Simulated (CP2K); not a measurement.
# SiH3Cl (chlorosilane) at PM3

Aim: the vertical singlet–triplet gap of SiH3Cl (chlorosilane) at PM3, from 2 runs. 

The calculation is run with CP2K 2026.2.

**The experiment to reproduce.**

From NIST CCCBDB, for the gas: dipole moment 1.31 D.

The runs below are set against these values where they give the same quantity.

## (1) The molecule

The species is SiH3Cl (5 atoms), meant as a singlet with charge 0. SMILES: `[SiH3]Cl`. The shape is that of a PBE0-D4/def2-TZVP optimisation.

Bond lengths: Si1–Cl2 2.054 Å, Si1–H3 1.481 Å, Si1–H4 1.481 Å, Si1–H5 1.481 Å. Angles: Cl2–Si1–H3 108.5°, Cl2–Si1–H4 108.5°, Cl2–Si1–H5 108.5°, H3–Si1–H4 110.4°, H3–Si1–H5 110.4°, H4–Si1–H5 110.4°.

## (2) A single-point energy at PM3

molecule.inp reads:

```
&GLOBAL
  PROJECT_NAME molecule
  RUN_TYPE ENERGY
  PRINT_LEVEL MEDIUM
&END GLOBAL

&FORCE_EVAL
  METHOD QS
  &DFT
    CHARGE 0
    MULTIPLICITY 1
    &QS
      METHOD PM3
      EPS_DEFAULT 1.0E-10
      &SE
        &COULOMB
          CUTOFF [angstrom] 50
          RC_RANGE [angstrom] 0
        &END COULOMB
        &EXCHANGE
          CUTOFF [angstrom] 50
          RC_RANGE [angstrom] 0
        &END EXCHANGE
      &END SE
    &END QS
    &POISSON
      PERIODIC NONE
      POISSON_SOLVER ANALYTIC
    &END POISSON
    &SCF
      SCF_GUESS ATOMIC
      EPS_SCF 1.0E-07
      MAX_SCF 80
      ADDED_MOS 2
      &DIAGONALIZATION
        ALGORITHM STANDARD
      &END DIAGONALIZATION
      &MIXING
        METHOD DIRECT_P_MIXING
        ALPHA 0.4
      &END MIXING
    &END SCF
    &PRINT
      &MOMENTS
        PERIODIC F
        REFERENCE COM
        MAX_MOMENT 1
      &END MOMENTS
      &MO ON
        ENERGIES T
        OCCUPATION_NUMBERS T
        NDIGITS 6
        &EACH
          QS_SCF 0
        &END EACH
        ADD_LAST NUMERIC
      &END MO
      &HIRSHFELD OFF
      &END HIRSHFELD
    &END PRINT
  &END DFT
  &SUBSYS
    &CELL
      ABC [angstrom] 14.8 14.1 14.4
      PERIODIC NONE
    &END CELL
    &COORD
      Si    -0.112000     0.018600    -0.030900
      Cl     1.838300    -0.513500     0.329900
      H     -0.950900    -0.488300     1.079100
      H     -0.534700    -0.585700    -1.314900
      H     -0.190800     1.495400    -0.104700
    &END COORD
    &TOPOLOGY
      &CENTER_COORDINATES
      &END CENTER_COORDINATES
    &END TOPOLOGY
  &END SUBSYS
&END FORCE_EVAL
```

On the command line:

```
$ OMP_NUM_THREADS=1 cp2k.psmp molecule.inp > molecule.out
```

Output:

```text
CP2K| version string:                                       CP2K version 2026.2
[...]
 GLOBAL| Method name                                                        CP2K
[...]
 GLOBAL| Run type                                                         ENERGY
[...]
                             - Atoms:                                          5
[...]
                             - Spherical basis functions:                     11
[...]
 Number of electrons:                                                         14
[...]
     1 P_Mix/Diag. 0.40E+00    0.0     0.81964686       -13.9760720751 -1.40E+01
[...]
    15 DIIS/Diag.  0.49E-07    0.0     0.00000005       -16.0274430371 -2.24E-12
  *** SCF run converged in    15 steps ***
  Core-core repulsion energy [eV]:                            340.11921737818574
  Core Hamiltonian energy [eV]:                              -636.10103790349626
  Two-electron integral energy [eV]:                         -280.29416839316218
  Electronic energy [eV]:                                    -776.24812210007724
  Total energy [eV]:                                         -436.12890472189156
  Atomic reference energy [eV]:                               434.93855430862487
  Heat of formation [kcal/mol]:                               -27.45013481672571
[...]
 SE_DIPOLE| Moment [Debye]          2.11304091      -0.57656765       0.39099050
 SE_DIPOLE| Derivative [a.u.]       0.00000000       0.00000000       0.00000000
 ENERGY| Total FORCE_EVAL ( QS ) energy [hartree]            -16.027443037110032
[...]
```

It took 0.2 s on 1 thread of Arm Neoverse V2, shared host.

## (3) The triplet

job.inp reads:

```
&FORCE_EVAL
  METHOD QUICKSTEP
  &DFT
    CHARGE 0
    MULTIPLICITY 3
    SPIN_POLARIZED T
    &QS
      METHOD PM3
      EPS_DEFAULT 1.0E-10
      &SE
        &COULOMB
          CUTOFF [angstrom] 50
          RC_RANGE [angstrom] 0
        &END
        &EXCHANGE
          CUTOFF [angstrom] 50
          RC_RANGE [angstrom] 0
        &END
      &END
    &END
    &POISSON
      PERIODIC NONE
      POISSON_SOLVER ANALYTIC
    &END
    &SCF
      SCF_GUESS ATOMIC
      EPS_SCF 1.0E-07
      MAX_SCF 40
      &OT ON
        MINIMIZER CG
        PRECONDITIONER FULL_SINGLE_INVERSE
      &END
      &OUTER_SCF
        EPS_SCF 1.0E-07
        MAX_SCF 10
      &END
    &END
    &PRINT
      &MOMENTS
        PERIODIC F
        REFERENCE COM
        MAX_MOMENT 1
      &END
      &MO_CUBES
        NLUMO 3
        NHOMO -1
        WRITE_CUBE F
      &END
      &HIRSHFELD OFF
      &END
    &END
  &END
  &SUBSYS
    &CELL
      ABC [angstrom] 14.8 14.1 14.4
      PERIODIC NONE
    &END
    &COORD
      Si    -0.112000     0.018600    -0.030900
      Cl     1.838300    -0.513500     0.329900
      H     -0.950900    -0.488300     1.079100
      H     -0.534700    -0.585700    -1.314900
      H     -0.190800     1.495400    -0.104700
    &END
    &TOPOLOGY
      &CENTER_COORDINATES
      &END
    &END
  &END
&END

&GLOBAL
  PROJECT job
  RUN_TYPE ENERGY
  PRINT_LEVEL MEDIUM
&END
```

On the command line:

```
$ OMP_NUM_THREADS=1 cp2k.psmp -i job.inp > job.out 2>&1
```

Output:

```text
CP2K| version string:                                       CP2K version 2026.2
[...]
 GLOBAL| Method name                                                        CP2K
[...]
 GLOBAL| Run type                                                         ENERGY
[...]
                             - Atoms:                                          5
[...]
                             - Spherical basis functions:                     11
[...]
 Number of electrons:                                                          8
[...]
     1 OT CG       0.80E-01    0.0     0.31134645       -14.1645975943 -1.42E+01
[...]
     9 OT CG       0.41E+00    0.0     0.00000007       -15.9027758363 -3.68E-13
  *** SCF run converged in     9 steps ***
  Core-core repulsion energy [eV]:                            340.11921737818574
  Core Hamiltonian energy [eV]:                              -617.02560668105571
  Two-electron integral energy [eV]:                         -311.66029672684010
  Electronic energy [eV]:                                    -772.85575504447581
  Total energy [eV]:                                         -432.73653766629002
  Atomic reference energy [eV]:                               434.93855430862487
  Heat of formation [kcal/mol]:                                50.77971413046829
[...]
 SE_DIPOLE| Moment [Debye]         -1.27313071       0.14027447      -0.24631508
 SE_DIPOLE| Derivative [a.u.]       0.00000000       0.00000000       0.00000000
 *** WARNING in qs_scf_post_se.F:140 :: Printing of MO cube files not ***
 *** implemented for Semi-Empirical method.                           ***
 ENERGY| Total FORCE_EVAL ( QS ) energy [hartree]            -15.902775836298627
[...]
```

Wall time 1.3 s (1 thread of Arm Neoverse V2, shared host).

## (4) Summary of results

At PM3:

| quantity | value |
| --- | --- |
| singlet: total energy | -16.02744 Eh |
| singlet: dipole moment | 2.22 D |
| singlet: HOMO energy | -10.23 eV |
| singlet: LUMO energy | -0.22 eV |
| singlet: HOMO–LUMO gap | 10.01 eV |
| singlet: heat of formation | -27.5 kcal/mol |
| triplet: total energy | -15.90278 Eh |
| triplet: dipole moment | 1.30 D |
| triplet: heat of formation | 50.8 kcal/mol |
| vertical energy of the triplet above the singlet | 3.392 eV |

In words: At this shape the triplet lies 3.39 eV (327 kJ/mol) above the singlet. Mulliken charges (singlet) run from -0.30 on Cl2 to +0.69 on Si1. The measured dipole moment is 1.31 D (NIST CCCBDB); the computed value is 0.91 D (70 %) too high. Mulliken charges (triplet) run from -0.14 on H4 to +0.26 on Cl2.
